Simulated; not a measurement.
hcp Zn was calculated with LDA (plane waves, PAW).

A perfect cell of 2 atoms has -6492.5117 eV. A cell of 36 sites with one atom taken out, atoms relaxed at the host's volume, has -113618.5947 eV. Energies are extrapolated to zero smearing.

Defect cell: Settings: plane-wave cutoff 500 eV, 5×5×5 k mesh, Fermi–Dirac smearing 0.1 eV, cell of 36 sites, scalar-relativistic PAW data made under PBE.

Perfect cell: Run with plane-wave cutoff 500 eV, 15×15×10 k mesh (along the axes of the cell as run), Fermi–Dirac smearing 0.1 eV, scalar-relativistic PAW data made under PBE.

Task: Work out the vacancy formation energy, and the share of vacant sites at 550 K if the formation entropy is left out.

Result: E_f = E(35) − 35 × E_bulk per atom = -113618.5947 − 35 × (-6492.5117/2) = 0.36 eV. With k_B T = 0.04740 eV, exp(−0.36/0.04740) = 5e-04. Before relaxation the value is 0.56 eV.

Measured, for comparison: vacancy formation energy 0.54 eV (not corrected to a static lattice, monovacancy; as tabulated in Garrity and Choudhary (2023), arXiv:2112.11585).

The cell is finite, so the vacancy feels its images.

Note: energies are extrapolated to zero smearing, and mesh and cell size move such values by some hundredths of an eV or more.
